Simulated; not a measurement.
# Electron channels: speed against off-current

Candidates compared on computed values. A memory or back-end transistor wants light electrons for drive current and a wide gap for a vanishing off-current.

SnO2 serves as the reference. Temperature 350 K, k_BT = 0.03016 eV; N_c and N_v are scaled from 300 K as T^1.5.

Computed with a plane-wave PAW program. gap: HSE06, on its own or a semilocal cell; electron mass: PBEsol, conductivity mass at 300 K from full bands, harmonic mean over directions; N_c, N_v: PBEsol, full bands at 300 K; conduction minimum: r²SCAN, band path. The D4 dispersion term is added in values of the rows MoS2, WSe2, WS2. Cells of the HSE06 gaps: the r²SCAN+D4 cell for MoS2, WSe2, WS2; the r²SCAN cell for SnO2; the PBE+D3(BJ) cell for MoSe2, SnS2. Band-transport values of MoS2, MoSe2, WSe2, SnS2, WS2: cell and atoms relaxed with PBEsol+d3bj. Band-transport values of SnO2: cell and atoms relaxed with PBEsol.

Definitions used: v = √(2k_BT/πm) = 3.346×10⁷ cm/s × √(k_BT/m), k_BT in eV and m in mₑ; log₁₀ n_i = ½ log₁₀(N_c N_v) + 1.5 log₁₀(T/300) − E_g/(2k_BT ln 10); relative velocity = v/v_ref.

| crystal | E_g (eV) | electron mass (mₑ) | N_c (cm⁻³) | N_v (cm⁻³) | conduction minimum | measured gap (eV) | injection velocity (10⁷ cm/s) | log₁₀ n_i (cm⁻³) | velocity (relative) |
|---|---|---|---|---|---|---|---|---|---|
| MoS2 (P6₃/mmc) | 1.47 | 0.52 | 5.7e19 | 1.3e19 | off the symmetry points ×6 | 1.23 | 0.806 | 9.0 | 0.60 |
| SnO2 (rutile), reference | 2.84 | 0.19 | 1.9e18 | 4.7e19 | Γ | – | 1.333 | −1.4 | 1.00 |
| MoSe2 (P6₃/mmc) | 1.21 | 0.47 | 4.9e19 | 2.4e19 | – | 1.09 | 0.848 | 10.9 | 0.64 |
| WSe2 (P6₃/mmc) | 1.53 | 0.41 | 3.8e19 | 2.0e19 | off the symmetry points ×6 | 1.20 | 0.908 | 8.5 | 0.68 |
| SnS2 (CdI2 type) | 2.08 | 0.34 | 3.4e19 | 1.2e20 | – | 2.18 | 0.997 | 4.9 | 0.75 |
| WS2 (P6₃/mmc) | 1.60 | 0.45 | 4.6e19 | 1.2e19 | off the symmetry points ×6 | 1.35 | 0.866 | 8.0 | 0.65 |

Runs started from generated or typed cells of the structure named: MoS2 (for some of its values); SnO2 (for some of its values). Spin–orbit coupling is left out unless named; in separate runs it moves the gap by WSe2 −0.08 eV (r²SCAN), WS2 −0.05 eV (r²SCAN); it moves the gap of MoS2, SnO2, MoSe2, SnS2 by under 0.05 eV.

The steps for MoS2:

- v = 3.346 × √(0.03016/0.52) = 0.806 × 10⁷ cm/s
- log n_i: ½ log₁₀(5.7e19 × 1.3e19) + 1.5 log₁₀(350/300) − 1.47/(2 × 0.03016 × 2.3026) = 9.0
- relative velocity: 0.806/1.333 = 0.60

By relative velocity (highest first): SnO2 (1.00 ± 0.13), SnS2 (0.75 ± 0.093) ≈ WSe2 (0.68 ± 0.085) ≈ WS2 (0.65 ± 0.081) ≈ MoSe2 (0.64 ± 0.079) ≈ MoS2 (0.60 ± 0.076). The ± follows from allowances picked for this note (electron mass 25 %), carried to first order and added in quadrature, each row's own inputs moving alone; ≈ joins neighbours closer than their two ± added in quadrature. On this figure 0 of 5 candidates do clearly better than the reference.

The trade-off between high injection velocity and low log n_i leaves these rows undominated: SnO2 (1.333, −1.4). The reference is on the front.

Gap, computed minus measured: MoS2 +0.24 eV, MoSe2 +0.12 eV, WSe2 +0.33 eV, SnS2 −0.10 eV, WS2 +0.25 eV.

Where spin–orbit coupling would split a band off the valence top, as in tetrahedral arsenides, selenides and heavier, N_v without it runs high. Real off-currents are set by defects, contacts and tunnelling long before the intrinsic limit. HSE06 gaps come from coarse meshes and special points. Where several phases of a formula are at hand, those over 0.1 eV/atom above the lowest were not drawn (by r²SCAN where it compared them, else by the largest value; a layered or molecular lowest phase counts only with a dispersion term); other phases could lie lower still. Crystals of Pb, Bi, Tl or Hg, those whose gap spin–orbit coupling moves by over 0.3 eV, and those of Te, I or Sb with no such test at hand were not drawn. Rows were sampled with a lean to familiar crystals, related or not, whatever their agreement with measurement; tables with many equal figures were not kept. Limits of the draw: gap of 0.5 to 6.5 eV, mass under 1.5 mₑ; for masses, a gap over 0.5 eV at their level and directions within a factor of 2; no unfamiliar magnets, and cubic perovskites only if shown or known to be stable. As a rule kept out of such tables: 4f compounds, open-shell compounds run without a Hubbard term, cells found unstable in the tests at hand, cells close to a higher symmetry, and runs set to a pressure or over 12 % in volume from the crystal's fullest run. A dash marks a value that is not given here.

A measured value of the kinds listed is shown where the reference table holds a checked lead value of that kind for the structure, not marked there as doubtful, approximate or recalled, whatever its agreement with ours; values from the Materials Project, the COD, web pages and sources after 2024 are not used, and direct gaps only where our runs find the gap direct. Measured values: MoS2 gap (bulk 2H; room temperature), MoSe2 gap (bulk 2H; room temperature), WSe2 gap (bulk 2H; room temperature), WS2 gap (bulk 2H; room temperature), as given in Bastos et al. 2019, arXiv:1903.08112. SnS2 gap (indirect; temperature not stated), as given in Gonzalez et al. 2016, arXiv:1609.04381. Differences from them hold thermal and zero-point effects unless the basis says static lattice.
